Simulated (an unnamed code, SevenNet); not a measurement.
For chalcopyrite AgGaS₂, the machine-learned potential SevenNet-0 (trained on PBE and PBE+U data) gives:

| Quantity | Result |
|---|---|
| equilibrium lattice constant a | 5.774 Å |
| lattice parameter c | 10.633 Å |
| bulk modulus | 55.7 GPa |

Problem. What does r²SCAN in the unnamed code (plane waves, PAW) give for the same quantities?

Solution. 
- lattice constant a: 5.757 Å (decreases by 0.3 %)
- lattice parameter c: 10.389 Å (falls by 2.3 %)
- bulk modulus: 68.3 GPa (increases by 23 %)

For comparison: bulk modulus 67 GPa (measured, temperature not stated, not corrected to a static lattice, sources range from 60.0 to 72.2; as tabulated in Toher et al. (2017), arXiv:1611.05714).

Changes are worked out from the printed values.

Unless a cell is named, each level is at its own relaxed cell (SevenNet-0 22.16, r²SCAN 21.52 Å³/atom).

The unnamed code's density-functional and Hartree–Fock values are scalar-relativistic unless marked +SOC, with PAW data made under PBE.

The unnamed code is an electronic-structure program.
